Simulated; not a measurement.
# AlH₃O (singlet): trial inputs and their diagnosis at distance Al1–O2 = 1.515 Å

2 inputs are run for AlH₃O (singlet) as typed; the log has to tell whether the result can be used and what must change.

Method: the settings change from run to run; program: unnamed code, Gaussian basis.

## (1) The system

The geometry derives from a PBE0/def2-TZVP stationary point (not a proven minimum). One bond is set to the value named and the two fragments are kept rigid.

5 atoms, charge 0, spin multiplicity 1.

Atoms are counted from 1 here; the program's logs count them from 0.

Bond lengths: Al1–O2 1.515 Å, Al1–H3 1.581 Å, Al1–H4 1.581 Å, O2–H5 0.944 Å. Angles: O2–Al1–H3 118.7°, O2–Al1–H4 118.7°, H3–Al1–H4 122.6°, Al1–O2–H5 180.0°.

Geometry (Å):

```mol
AlH3O
  3D, bonds by distance, orders not assigned

  5  4  0  0  0  0  0  0  0  0999 V2000
    0.0000    0.0000    0.5475 Al  0  0
    0.0000    0.0000   -0.9675 O   0  0
    0.0000    1.3868    1.3075 H   0  0
    0.0000   -1.3868    1.3075 H   0  0
    0.0000    0.0000   -1.9118 H   0  0
  1  2  8  0
  1  3  8  0
  1  4  8  0
  2  5  8  0
M  END
```

## (2) Input 1

in.yaml reads:

```yaml
crystal:
  periodic: [false, false, false]
  atoms:
    - {symbol: Al, position_ang: [0.050000, 0.000000, -0.967540]}
    - {symbol: O, position_ang: [0.000000, 0.000000, -0.967540]}
    - {symbol: H, position_ang: [0.000000, 1.386849, 1.307471]}
    - {symbol: H, position_ang: [0.000000, -1.386849, 1.307471]}
    - {symbol: H, position_ang: [0.000000, 0.000000, -1.911765]}
basis:
  gaussian: {orbitals: STO-3G}
correlation: {active_space: {window: {electrons: 2, orbitals: 6}, fixed_orbitals: true, states: [{multiplicity: 1, weights: [1, 1, 0.5]}, {multiplicity: 3, weights: [1]}]}}
scf: {lower_state_search: off}
output: {forces: true}
```

Started as:

```bash
dft run in.yaml --threads 1 --pin off --events-out ev --progress --plain --max-ram 2393MiB
```

The program printed:

```text
Functional definition: HF
  name "HF"
  cite "Fock, Z. Phys. 61, 126 (1930) doi:10.1007/BF01340294"
  parent pbe
  exchange = exact_x
  correlation = 0
these checks for a lower state are left out or cut short: starts, cluster_reference, orbital_swaps, neighbouring_geometries, increment
289 factors; integrals over basis functions are off by at most 3.3e-8 eV
mean field evaluation 1: about 14094.9393 eV, gradient 2.4e2 eV
mean field evaluation 2: about 14094.2031 eV, gradient 2.4e2 eV
mean field evaluation 4: about 14067.5229 eV, gradient 2.5e1 eV
mean field evaluation 8: about 14061.7817 eV, gradient 5.1e-1 eV
mean field 14061.77947541 eV, 516.7608643047 hartree, gradient 2.1e-6 eV, S^2 0.000000; 0 other end points of the search recorded, 0 dependent functions left out
reference 14061.77947541 eV, 516.7608643047 hartree; 12, 12 occupied and 5, 5 virtual orbitals, 289 factors
state 14061.15276625 eV, 516.7378331681 hartree
state 14062.07586175 eV, 516.7717563020 hartree
state 14066.37062256 eV, 516.9295858508 hartree
state 14061.65845980 eV, 516.7564170632 hartree
the calculation of the forces begins
Total energy: 14062.30639974 eV, 516.7802284168 hartree
Atom 0 at     0.050000     0.000000    -0.967540 Å, force 566282.524643    -0.000000   110.117461 eV/Å
Atom 1 at     0.000000     0.000000    -0.967540 Å, force -566279.082897     0.000000   -31.112081 eV/Å
Atom 2 at     0.000000     1.386849     1.307471 Å, force     0.350407    -2.754756    -4.401764 eV/Å
Atom 3 at     0.000000    -1.386849     1.307471 Å, force     0.350407     2.754756    -4.401764 eV/Å
Atom 4 at     0.000000     0.000000    -1.911765 Å, force    -4.142562     0.000000   -70.201852 eV/Å
Dipole moment:     0.428430    -0.000000    -0.906564 e Å
Checks for a lower state left out: starts, cluster_reference, orbital_swaps, neighbouring_geometries, increment
```

It took 0.15 s on 1 thread of Arm Neoverse V2, shared host.

Diagnosis: The run converged, which proves nothing about the input. One atom lies on top of another. The shortest distance is 0.05 Å, against 0.94 Å in the geometry of step 1. Its energy belongs to another geometry. Fix: restore its position.

## (3) Input 2

in.yaml reads:

```yaml
crystal:
  periodic: [false, false, false]
  atoms:
    - {symbol: Al, position_ang: [0.000000, 0.000000, 0.547460]}
    - {symbol: O, position_ang: [0.000000, 0.000000, -0.967540]}
    - {symbol: H, position_ang: [0.000000, 1.386849, 1.307471]}
    - {symbol: H, position_ang: [0.000000, -1.386849, 1.307471]}
    - {symbol: H, position_ang: [0.000000, 0.000000, -1.911765]}
basis:
  gaussian: {orbitals: cc-pVDZ}
magnetization: {spin_polarized: false}
hamiltonian: {xc: {name: PBE0}}
correlation: {method: qcisd_t, electrons: valence}
accuracy: high
```

Same command.

The program printed:

```text
Error: YAML parse error: error: line 13 column 23: unknown variant `qcisd_t`, expected one of mp2, rpa, ccsd, ccsd_t, bccd, bccd_t, ccsdt, ccsdt_q, ccsdt_q_b, ccsdtq, fci, sc_nevpt2, fic_nevpt4_sd, fic_mrcisd_q, fic_mrcisd_q_relaxed
  --> <input>:13:23
   |
11 | magnetization: {spin_polarized: false}
12 | hamiltonian: {xc: {name: PBE0}}
13 | correlation: {method: qcisd_t, electrons: valence}
   |                       ^ unknown variant `qcisd_t`, expected one of mp2, rpa, ccsd, ccsd_t, bccd, bccd_t, ccsdt, ccsdt_q, ccsdt_q_b, ccsdtq, fci, sc_nevpt2, fic_nevpt4_sd, fic_mrcisd_q, fic_mrcisd_q_relaxed
14 | accuracy: high
   |
```

It took 0.03 s on 1 thread of Arm Neoverse V2, shared host.

What is wrong: The run was refused. The method's name isn't one that the program knows. Cure: name one from the list in the message.

## (4) Summary

```
input              level      ended                                               cause    time
    1  CASCI(2,6)/STO-3G  converged                     one atom lies on top of another  0.15 s
    2  'qcisd_t'/cc-pVDZ    refused  the method's name isn't one that the program knows  0.03 s
```

1 converged, 1 refused. The input that converges on a wrong geometry or spin is the dangerous one: no error points at it, so geometry and ⟨S²⟩ have to be checked.
